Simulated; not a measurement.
# NaH₂− (singlet): PBE, r2SCAN, PBE0, B3LYP over a scan of the angle H2–Na1–H3, aug-cc-pVTZ

Aim: run NaH₂− (singlet) with these functionals over a scan of the angle H2–Na1–H3, and hold them against the top wave-function level at the same points.

Computed with an electronic-structure code, Gaussian basis. Level: aug-cc-pVTZ, all electrons in the functionals.

The runs, in order: PBE, r2SCAN, PBE0, B3LYP, at 70.3°; 89.5°; 108.8°; 124.1°; 140.7°; 161.3°; 180.0°.

17 further runs of the same task are left out: 7 for a known fault of the program, 8 that didn't finish, 2 set aside as unsound or not needed. Runs told in other sessions of the task aren't counted.

## 1. What is computed

The geometry derives from a PBE0/def2-TZVPD stationary point (not a proven minimum). One angle is set to the value named; bond lengths are kept.

3 atoms, charge -1, spin multiplicity 1.

Atoms are counted from 1 here; the program's logs count them from 0.

Bond lengths: Na1–H2 2.066 Å, Na1–H3 2.066 Å. Angles: H2–Na1–H3 180.0°.

No dispersion term is added. B3LYP takes the VWN-RPA correlation.

The geometry shown and the zero of energy belong to the point 180.0°. The yardstick, FCI, and other wave-function levels (R restricted, U unrestricted, valence and pair active spaces) come from earlier runs.

## 2. PBE, 70.3°

in.yaml

```yaml
crystal:
  periodic: [false, false, false]
  atoms:
    - {symbol: Na, position_ang: [-0.136167, 0.000000, 0.000000]}
    - {symbol: H, position_ang: [1.552897, 0.000000, -1.189297]}
    - {symbol: H, position_ang: [1.552897, 0.000000, 1.189297]}
basis:
  gaussian: {orbitals: aug-cc-pVTZ}
total_charge: -1
magnetization: {spin_polarized: true, initial_magnetization: 0}
hamiltonian: {xc: {name: PBE}}
output: {orbitals: {seedname: orbitals}}
```

Command:

```sh
$ dft run in.yaml --threads 1 --pin off --events-out ev --progress --plain --max-ram 2393MiB
```

What it wrote, cut to the lines that bear on the results:

```text
Functional definition: PBE
  name "PBE"
  cite "Perdew, Burke & Ernzerhof, Phys. Rev. Lett. 77, 3865 (1996) doi:10.1103/PhysRevLett.77.3865"
  parent pbe
[...]
443 factors; their error is unknown
[...]
mean field -4442.99439215 eV, -163.2770323417 hartree, gradient 1.6e-6 eV, S^2 0.411039; 16 other end points of the search recorded, 0 dependent functions left out
reference -4442.99444392 eV, -163.2770342444 hartree; 7, 7 occupied and 89, 89 virtual orbitals, 443 factors
Total energy: -4442.99444392 eV, -163.2770342444 hartree
```

Wall time 17 s (1 thread of AMD EPYC 7B13, shared host).

From the report: ⟨S²⟩ of the determinant 0.411 (pure singlet: 0.00).

## 3. PBE, 89.5°

in.yaml

```yaml
crystal:
  periodic: [false, false, false]
  atoms:
    - {symbol: Na, position_ang: [-0.118271, 0.000000, 0.000000]}
    - {symbol: H, position_ang: [1.348802, 0.000000, -1.454325]}
    - {symbol: H, position_ang: [1.348802, 0.000000, 1.454325]}
basis:
  gaussian: {orbitals: aug-cc-pVTZ}
total_charge: -1
hamiltonian: {xc: {name: PBE}}
output: {orbitals: {seedname: orbitals}}
```

The command is unchanged.

What it wrote, cut to the lines that bear on the results:

```text
Functional definition: PBE
  name "PBE"
  cite "Perdew, Burke & Ernzerhof, Phys. Rev. Lett. 77, 3865 (1996) doi:10.1103/PhysRevLett.77.3865"
  parent pbe
[...]
443 factors; their error is unknown
[...]
mean field -4443.50761270 eV, -163.2958928489 hartree, gradient 4.6e-5 eV, S^2 0.000000; 0 other end points of the search recorded, 0 dependent functions left out
reference -4443.50766512 eV, -163.2958947755 hartree; 7, 7 occupied and 89, 89 virtual orbitals, 443 factors
Total energy: -4443.50766512 eV, -163.2958947755 hartree
```

Wall time 1.2 s (1 thread of AMD EPYC 7B13, shared host).

## 4. PBE, 108.8°

in.yaml

```yaml
crystal:
  periodic: [false, false, false]
  atoms:
    - {symbol: Na, position_ang: [-0.096944, 0.000000, 0.000000]}
    - {symbol: H, position_ang: [1.105582, 0.000000, -1.679671]}
    - {symbol: H, position_ang: [1.105582, 0.000000, 1.679671]}
basis:
  gaussian: {orbitals: aug-cc-pVTZ}
total_charge: -1
hamiltonian: {xc: {name: PBE}}
output: {orbitals: {seedname: orbitals}}
```

The command is unchanged.

What it wrote, cut to the lines that bear on the results:

```text
Functional definition: PBE
  name "PBE"
  cite "Perdew, Burke & Ernzerhof, Phys. Rev. Lett. 77, 3865 (1996) doi:10.1103/PhysRevLett.77.3865"
  parent pbe
[...]
443 factors; their error is unknown
[...]
mean field -4443.90985678 eV, -163.3106750464 hartree, gradient 4.1e-5 eV, S^2 0.000000; 0 other end points of the search recorded, 0 dependent functions left out
reference -4443.90991820 eV, -163.3106773034 hartree; 7, 7 occupied and 89, 89 virtual orbitals, 443 factors
Total energy: -4443.90991820 eV, -163.3106773034 hartree
```

Run time: 0.9 s. Hardware: 1 thread of AMD EPYC 7B13, shared host.

## 5. PBE, 124.1°

in.yaml

```yaml
crystal:
  periodic: [false, false, false]
  atoms:
    - {symbol: Na, position_ang: [-0.078055, 0.000000, 0.000000]}
    - {symbol: H, position_ang: [0.890168, 0.000000, -1.824803]}
    - {symbol: H, position_ang: [0.890168, 0.000000, 1.824803]}
basis:
  gaussian: {orbitals: aug-cc-pVTZ}
total_charge: -1
hamiltonian: {xc: {name: PBE}}
output: {orbitals: {seedname: orbitals}}
```

Launched as before.

What it wrote, cut to the lines that bear on the results:

```text
Functional definition: PBE
  name "PBE"
  cite "Perdew, Burke & Ernzerhof, Phys. Rev. Lett. 77, 3865 (1996) doi:10.1103/PhysRevLett.77.3865"
  parent pbe
[...]
443 factors; their error is unknown
[...]
mean field -4444.13568659 eV, -163.3189741387 hartree, gradient 1.5e-5 eV, S^2 0.000000; 0 other end points of the search recorded, 0 dependent functions left out
reference -4444.13575112 eV, -163.3189765101 hartree; 7, 7 occupied and 89, 89 virtual orbitals, 443 factors
Total energy: -4444.13575112 eV, -163.3189765101 hartree
```

Run time: 1.1 s. Hardware: 1 thread of AMD EPYC 7B13, shared host.

## 6. PBE, 140.7°

in.yaml

```yaml
crystal:
  periodic: [false, false, false]
  atoms:
    - {symbol: Na, position_ang: [-0.056001, 0.000000, 0.000000]}
    - {symbol: H, position_ang: [0.638659, 0.000000, -1.945459]}
    - {symbol: H, position_ang: [0.638659, 0.000000, 1.945459]}
basis:
  gaussian: {orbitals: aug-cc-pVTZ}
total_charge: -1
hamiltonian: {xc: {name: PBE}}
output: {orbitals: {seedname: orbitals}}
```

The command is unchanged.

What it wrote, cut to the lines that bear on the results:

```text
Functional definition: PBE
  name "PBE"
  cite "Perdew, Burke & Ernzerhof, Phys. Rev. Lett. 77, 3865 (1996) doi:10.1103/PhysRevLett.77.3865"
  parent pbe
[...]
443 factors; their error is unknown
[...]
mean field -4444.30740550 eV, -163.3252846923 hartree, gradient 1.7e-5 eV, S^2 0.000000; 0 other end points of the search recorded, 0 dependent functions left out
reference -4444.30746981 eV, -163.3252870557 hartree; 7, 7 occupied and 89, 89 virtual orbitals, 443 factors
Total energy: -4444.30746981 eV, -163.3252870557 hartree
```

Wall time 1 s (1 thread of AMD EPYC 7B13, shared host).

## 7. PBE, 161.3°

in.yaml

```yaml
crystal:
  periodic: [false, false, false]
  atoms:
    - {symbol: Na, position_ang: [-0.027056, 0.000000, 0.000000]}
    - {symbol: H, position_ang: [0.308557, 0.000000, -2.038315]}
    - {symbol: H, position_ang: [0.308557, 0.000000, 2.038315]}
basis:
  gaussian: {orbitals: aug-cc-pVTZ}
total_charge: -1
hamiltonian: {xc: {name: PBE}}
output: {orbitals: {seedname: orbitals}}
```

The command is unchanged.

What it wrote, cut to the lines that bear on the results:

```text
Functional definition: PBE
  name "PBE"
  cite "Perdew, Burke & Ernzerhof, Phys. Rev. Lett. 77, 3865 (1996) doi:10.1103/PhysRevLett.77.3865"
  parent pbe
[...]
443 factors; their error is unknown
[...]
mean field -4444.43116280 eV, -163.3298326892 hartree, gradient 2.6e-5 eV, S^2 0.000000; 0 other end points of the search recorded, 0 dependent functions left out
reference -4444.43122564 eV, -163.3298349984 hartree; 7, 7 occupied and 89, 89 virtual orbitals, 443 factors
Total energy: -4444.43122564 eV, -163.3298349984 hartree
```

It took 0.93 s on 1 thread of AMD EPYC 7B13, shared host.

## 8. PBE, 180.0°

in.yaml

```yaml
crystal:
  periodic: [false, false, false]
  atoms:
    - {symbol: Na, position_ang: [0.000000, 0.000000, 0.000000]}
    - {symbol: H, position_ang: [0.000000, 0.000000, -2.065760]}
    - {symbol: H, position_ang: [0.000000, 0.000000, 2.065760]}
basis:
  gaussian: {orbitals: aug-cc-pVTZ}
total_charge: -1
hamiltonian: {xc: {name: PBE}}
output: {orbitals: {seedname: orbitals}}
```

Same command.

What it wrote, cut to the lines that bear on the results:

```text
Functional definition: PBE
  name "PBE"
  cite "Perdew, Burke & Ernzerhof, Phys. Rev. Lett. 77, 3865 (1996) doi:10.1103/PhysRevLett.77.3865"
  parent pbe
[...]
443 factors; their error is unknown
[...]
mean field -4444.46636592 eV, -163.3311263799 hartree, gradient 1.4e-5 eV, S^2 0.000000; 0 other end points of the search recorded, 0 dependent functions left out
reference -4444.46642737 eV, -163.3311286384 hartree; 7, 7 occupied and 89, 89 virtual orbitals, 443 factors
Total energy: -4444.46642737 eV, -163.3311286384 hartree
```

It took 0.99 s on 1 thread of AMD EPYC 7B13, shared host.

## 9. r2SCAN, 70.3°

in.yaml

```yaml
crystal:
  periodic: [false, false, false]
  atoms:
    - {symbol: Na, position_ang: [-0.136167, 0.000000, 0.000000]}
    - {symbol: H, position_ang: [1.552897, 0.000000, -1.189297]}
    - {symbol: H, position_ang: [1.552897, 0.000000, 1.189297]}
basis:
  gaussian: {orbitals: aug-cc-pVTZ}
total_charge: -1
magnetization: {spin_polarized: true, initial_magnetization: 0}
hamiltonian: {xc: {name: r2SCAN}}
output: {forces: true}
```

Launched as before.

What it wrote:

```text
Functional definition: r2SCAN
  name "r2SCAN"
  cite "Furness, Kaplan, Ning, Perdew & Sun, J. Phys. Chem. Lett. 11, 8208 (2020) doi:10.1021/acs.jpclett.0c02405"
  cite "Furness, Kaplan, Ning, Perdew & Sun, J. Phys. Chem. Lett. 11, 9248 (2020) doi:10.1021/acs.jpclett.0c03077"
  parent r2scan
  parameter k0 = 0.174
  parameter k1 = 0.065
  parameter a1 = 4.9479
  exchange = r2scan_x(k0 = k0, k1 = k1, a1 = a1)
  correlation = r2scan_c
443 factors; their error is unknown
mean field evaluation 1: about -4444.1630 eV, gradient 8.3e0 eV
mean field evaluation 2: about -4425.9517 eV, gradient 2.2e1 eV
mean field evaluation 4: about -4445.2671 eV, gradient 9.5e-1 eV
mean field evaluation 8: about -4445.2741 eV, gradient 5.6e-2 eV
mean field evaluation 16: about -4445.2741 eV, gradient 1.5e-4 eV
mean field evaluation 32: about -4445.3275 eV, gradient 2.6e-1 eV
mean field evaluation 64: about -4444.1630 eV, gradient 8.3e0 eV
mean field evaluation 96: about -4445.1041 eV, gradient 3.7e-1 eV
mean field evaluation 128: about -4444.3489 eV, gradient 5.4e0 eV
mean field evaluation 160: about -4443.8816 eV, gradient 5.6e0 eV
mean field evaluation 192: about -4441.6210 eV, gradient 9.2e0 eV
mean field evaluation 224: about -4445.2433 eV, gradient 7.5e-1 eV
mean field evaluation 256: about -4445.2846 eV, gradient 1.3e0 eV
mean field -4445.34029332 eV, -163.3632426196 hartree, gradient 9.0e-6 eV, S^2 0.490619; 20 other end points of the search recorded, 0 dependent functions left out
the calculation of the forces begins
reference -4445.34056684 eV, -163.3632526713 hartree; 7, 7 occupied and 89, 89 virtual orbitals, 443 factors
WARN: the results are in doubt because the forces break the atoms' symmetry
Total energy: -4445.34056684 eV, -163.3632526713 hartree
Atom 0 at    -0.136167     0.000000     0.000000 Å, force     0.450893    -0.000000     0.007363 eV/Å
Atom 1 at     1.552897     0.000000    -1.189297 Å, force    -0.220218     0.000000    -0.564902 eV/Å
Atom 2 at     1.552897     0.000000     1.189297 Å, force    -0.230675    -0.000000     0.557538 eV/Å
Dipole moment:    -0.714190     0.000000    -0.437722 e Å
In doubt: the forces break the atoms' symmetry
```

Wall time 46 s (1 thread of AMD EPYC 7B13, shared host).

From the report: ⟨S²⟩ of the determinant 0.491 (pure singlet: 0.00). Mind the lines of doubt at the end of the log.

## 10. r2SCAN, 89.5°

in.yaml

```yaml
crystal:
  periodic: [false, false, false]
  atoms:
    - {symbol: Na, position_ang: [-0.118271, 0.000000, 0.000000]}
    - {symbol: H, position_ang: [1.348802, 0.000000, -1.454325]}
    - {symbol: H, position_ang: [1.348802, 0.000000, 1.454325]}
basis:
  gaussian: {orbitals: aug-cc-pVTZ}
total_charge: -1
hamiltonian: {xc: {name: r2SCAN}}
output: {forces: true}
```

The command is unchanged.

What it wrote, cut to the lines that bear on the results:

```text
Functional definition: r2SCAN
  name "r2SCAN"
  cite "Furness, Kaplan, Ning, Perdew & Sun, J. Phys. Chem. Lett. 11, 8208 (2020) doi:10.1021/acs.jpclett.0c02405"
  cite "Furness, Kaplan, Ning, Perdew & Sun, J. Phys. Chem. Lett. 11, 9248 (2020) doi:10.1021/acs.jpclett.0c03077"
  parent r2scan
[...]
443 factors; their error is unknown
[...]
reference -4445.86454782 eV, -163.3825086171 hartree; 7, 7 occupied and 89, 89 virtual orbitals, 443 factors
Total energy: -4445.86454782 eV, -163.3825086171 hartree
Atom 0 at    -0.118271     0.000000     0.000000 Å, force     0.795652    -0.000000     0.000000 eV/Å
Atom 1 at     1.348802     0.000000    -1.454325 Å, force    -0.397826     0.000000    -0.633934 eV/Å
Atom 2 at     1.348802     0.000000     1.454325 Å, force    -0.397826    -0.000000     0.633934 eV/Å
Dipole moment:    -1.794093     0.000000    -0.000000 e Å
```

It took 2.1 s on 1 thread of AMD EPYC 7B13, shared host.

## 11. r2SCAN, 108.8°

in.yaml

```yaml
crystal:
  periodic: [false, false, false]
  atoms:
    - {symbol: Na, position_ang: [-0.096944, 0.000000, 0.000000]}
    - {symbol: H, position_ang: [1.105582, 0.000000, -1.679671]}
    - {symbol: H, position_ang: [1.105582, 0.000000, 1.679671]}
basis:
  gaussian: {orbitals: aug-cc-pVTZ}
total_charge: -1
hamiltonian: {xc: {name: r2SCAN}}
output: {forces: true}
```

Same command.

What it wrote, cut to the lines that bear on the results:

```text
Functional definition: r2SCAN
  name "r2SCAN"
  cite "Furness, Kaplan, Ning, Perdew & Sun, J. Phys. Chem. Lett. 11, 8208 (2020) doi:10.1021/acs.jpclett.0c02405"
  cite "Furness, Kaplan, Ning, Perdew & Sun, J. Phys. Chem. Lett. 11, 9248 (2020) doi:10.1021/acs.jpclett.0c03077"
  parent r2scan
[...]
443 factors; their error is unknown
[...]
reference -4446.28960823 eV, -163.3981292990 hartree; 7, 7 occupied and 89, 89 virtual orbitals, 443 factors
Total energy: -4446.28960823 eV, -163.3981292990 hartree
Atom 0 at    -0.096944     0.000000     0.000000 Å, force     0.693383     0.000000    -0.000000 eV/Å
Atom 1 at     1.105582     0.000000    -1.679671 Å, force    -0.346691    -0.000000    -0.378362 eV/Å
Atom 2 at     1.105582     0.000000     1.679671 Å, force    -0.346691     0.000000     0.378362 eV/Å
Dipole moment:    -1.506941    -0.000000     0.000000 e Å
```

It took 2.3 s on 1 thread of AMD EPYC 7B13, shared host.

## 12. r2SCAN, 124.1°

in.yaml

```yaml
crystal:
  periodic: [false, false, false]
  atoms:
    - {symbol: Na, position_ang: [-0.078055, 0.000000, 0.000000]}
    - {symbol: H, position_ang: [0.890168, 0.000000, -1.824803]}
    - {symbol: H, position_ang: [0.890168, 0.000000, 1.824803]}
basis:
  gaussian: {orbitals: aug-cc-pVTZ}
total_charge: -1
hamiltonian: {xc: {name: r2SCAN}}
output: {forces: true}
```

Launched as before.

What it wrote, cut to the lines that bear on the results:

```text
Functional definition: r2SCAN
  name "r2SCAN"
  cite "Furness, Kaplan, Ning, Perdew & Sun, J. Phys. Chem. Lett. 11, 8208 (2020) doi:10.1021/acs.jpclett.0c02405"
  cite "Furness, Kaplan, Ning, Perdew & Sun, J. Phys. Chem. Lett. 11, 9248 (2020) doi:10.1021/acs.jpclett.0c03077"
  parent r2scan
[...]
443 factors; their error is unknown
[...]
reference -4446.52673541 eV, -163.4068435622 hartree; 7, 7 occupied and 89, 89 virtual orbitals, 443 factors
Total energy: -4446.52673541 eV, -163.4068435622 hartree
Atom 0 at    -0.078055     0.000000     0.000000 Å, force     0.572239     0.000000     0.000000 eV/Å
Atom 1 at     0.890168     0.000000    -1.824803 Å, force    -0.286119     0.000000    -0.234380 eV/Å
Atom 2 at     0.890168     0.000000     1.824803 Å, force    -0.286119     0.000000     0.234380 eV/Å
Dipole moment:    -1.229588     0.000000     0.000000 e Å
```

Wall time 2 s (1 thread of AMD EPYC 7B13, shared host).

## 13. r2SCAN, 140.7°

in.yaml

```yaml
crystal:
  periodic: [false, false, false]
  atoms:
    - {symbol: Na, position_ang: [-0.056001, 0.000000, 0.000000]}
    - {symbol: H, position_ang: [0.638659, 0.000000, -1.945459]}
    - {symbol: H, position_ang: [0.638659, 0.000000, 1.945459]}
basis:
  gaussian: {orbitals: aug-cc-pVTZ}
total_charge: -1
hamiltonian: {xc: {name: r2SCAN}}
output: {forces: true}
```

Same command.

What it wrote, cut to the lines that bear on the results:

```text
Functional definition: r2SCAN
  name "r2SCAN"
  cite "Furness, Kaplan, Ning, Perdew & Sun, J. Phys. Chem. Lett. 11, 8208 (2020) doi:10.1021/acs.jpclett.0c02405"
  cite "Furness, Kaplan, Ning, Perdew & Sun, J. Phys. Chem. Lett. 11, 9248 (2020) doi:10.1021/acs.jpclett.0c03077"
  parent r2scan
[...]
443 factors; their error is unknown
[...]
reference -4446.70566116 eV, -163.4134189623 hartree; 7, 7 occupied and 89, 89 virtual orbitals, 443 factors
Total energy: -4446.70566116 eV, -163.4134189623 hartree
Atom 0 at    -0.056001     0.000000     0.000000 Å, force     0.417344     0.000000     0.000000 eV/Å
Atom 1 at     0.638659     0.000000    -1.945459 Å, force    -0.208672    -0.000000    -0.126693 eV/Å
Atom 2 at     0.638659     0.000000     1.945459 Å, force    -0.208672     0.000000     0.126693 eV/Å
Dipole moment:    -0.890642    -0.000000     0.000000 e Å
```

It took 2.1 s on 1 thread of AMD EPYC 7B13, shared host.

## 14. r2SCAN, 161.3°

in.yaml

```yaml
crystal:
  periodic: [false, false, false]
  atoms:
    - {symbol: Na, position_ang: [-0.027056, 0.000000, 0.000000]}
    - {symbol: H, position_ang: [0.308557, 0.000000, -2.038315]}
    - {symbol: H, position_ang: [0.308557, 0.000000, 2.038315]}
basis:
  gaussian: {orbitals: aug-cc-pVTZ}
total_charge: -1
hamiltonian: {xc: {name: r2SCAN}}
```

Launched as before.

What it wrote, cut to the lines that bear on the results:

```text
Functional definition: r2SCAN
  name "r2SCAN"
  cite "Furness, Kaplan, Ning, Perdew & Sun, J. Phys. Chem. Lett. 11, 8208 (2020) doi:10.1021/acs.jpclett.0c02405"
  cite "Furness, Kaplan, Ning, Perdew & Sun, J. Phys. Chem. Lett. 11, 9248 (2020) doi:10.1021/acs.jpclett.0c03077"
  parent r2scan
[...]
443 factors; their error is unknown
[...]
mean field -4446.83373823 eV, -163.4181257076 hartree, gradient 2.7e-5 eV, S^2 0.000000; 0 other end points of the search recorded, 0 dependent functions left out
reference -4446.83375941 eV, -163.4181264861 hartree; 7, 7 occupied and 89, 89 virtual orbitals, 443 factors
Total energy: -4446.83375941 eV, -163.4181264861 hartree
```

It took 1.9 s on 1 thread of AMD EPYC 7B13, shared host.

## 15. r2SCAN, 180.0°

in.yaml

```yaml
crystal:
  periodic: [false, false, false]
  atoms:
    - {symbol: Na, position_ang: [0.000000, 0.000000, 0.000000]}
    - {symbol: H, position_ang: [0.000000, 0.000000, -2.065760]}
    - {symbol: H, position_ang: [0.000000, 0.000000, 2.065760]}
basis:
  gaussian: {orbitals: aug-cc-pVTZ}
total_charge: -1
hamiltonian: {xc: {name: r2SCAN}}
```

Launched as before.

What it wrote, cut to the lines that bear on the results:

```text
Functional definition: r2SCAN
  name "r2SCAN"
  cite "Furness, Kaplan, Ning, Perdew & Sun, J. Phys. Chem. Lett. 11, 8208 (2020) doi:10.1021/acs.jpclett.0c02405"
  cite "Furness, Kaplan, Ning, Perdew & Sun, J. Phys. Chem. Lett. 11, 9248 (2020) doi:10.1021/acs.jpclett.0c03077"
  parent r2scan
[...]
443 factors; their error is unknown
[...]
mean field -4446.87013348 eV, -163.4194632087 hartree, gradient 1.5e-5 eV, S^2 0.000000; 0 other end points of the search recorded, 0 dependent functions left out
reference -4446.87015488 eV, -163.4194639951 hartree; 7, 7 occupied and 89, 89 virtual orbitals, 443 factors
Total energy: -4446.87015488 eV, -163.4194639951 hartree
```

Run time: 1.8 s. Hardware: 1 thread of AMD EPYC 7B13, shared host.

## 16. PBE0, 70.3°

in.yaml

```yaml
crystal:
  periodic: [false, false, false]
  atoms:
    - {symbol: Na, position_ang: [-0.136167, 0.000000, 0.000000]}
    - {symbol: H, position_ang: [1.552897, 0.000000, -1.189297]}
    - {symbol: H, position_ang: [1.552897, 0.000000, 1.189297]}
basis:
  gaussian: {orbitals: aug-cc-pVTZ}
total_charge: -1
magnetization: {spin_polarized: true, initial_magnetization: 0}
hamiltonian: {xc: {name: PBE0}}
output: {forces: true, orbitals: {seedname: orbitals}}
```

The command is unchanged.

What it wrote, cut to the lines that bear on the results:

```text
Functional definition: PBE0
  name "PBE0"
  cite "Adamo & Barone, J. Chem. Phys. 110, 6158 (1999) doi:10.1063/1.478522"
  cite "Perdew, Burke & Ernzerhof, Phys. Rev. Lett. 77, 3865 (1996) doi:10.1103/PhysRevLett.77.3865"
  parent pbe
[...]
443 factors; their error is unknown
[...]
mean field -4443.23995948 eV, -163.2860567747 hartree, gradient 1.6e-7 eV, S^2 0.279417; 18 other end points of the search recorded, 0 dependent functions left out
[...]
WARN: the results are in doubt because the forces break the atoms' symmetry
Total energy: -4443.24000064 eV, -163.2860582871 hartree
Atom 0 at    -0.136167     0.000000     0.000000 Å, force     0.642421     0.000000     0.001840 eV/Å
Atom 1 at     1.552897     0.000000    -1.189297 Å, force    -0.319904     0.000000    -0.756665 eV/Å
Atom 2 at     1.552897     0.000000     1.189297 Å, force    -0.322517    -0.000000     0.754825 eV/Å
Dipole moment:    -1.433713     0.000000    -0.255826 e Å
In doubt: the forces break the atoms' symmetry
```

Run time: 18 s. Hardware: 1 thread of AMD EPYC 7B13, shared host.

From the report: ⟨S²⟩ of the determinant 0.279 (pure singlet: 0.00). Mind the lines of doubt at the end of the log.

(Part 1 of 2 ends here.)
